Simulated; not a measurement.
In the unnamed program at the PBE level (PAW), TaSi2 in the hexagonal phase (P6_422; Ta on 3c, Si on 6i) relaxes to a = 4.807 Å, c = 6.595 Å. Against the elements it lies at -0.48 eV/atom, with no fitted shifts.

Electronic character: metallic (no gap).

Measured, for comparison: ΔH_f (eV/atom) -0.48 [room temperature; 298 K; as given in Amanda Wang, Ryan Kingsbury, Matthew McDermott et al., Scientific Reports (2021), doi:10.1038/s41598-021-94550-5] against -0.48. The calculation is for a static lattice.

The first step of the workflow began from a Materials Project structure, measured or hypothetical; the Crystallography Open Database files this formula in space group No. 181, but the cells were not matched. Its standing as an ambient phase is unchecked. The cell was relaxed with PBE under the symmetry of its start; whether a distortion lowers the energy is not shown. No spin polarisation was allowed. The references are the lowest solids computed at this level, not always the standard phases. Spin–orbit coupling is left out wherever it is not named.

Potentials: the later of the program's two PAW sets.
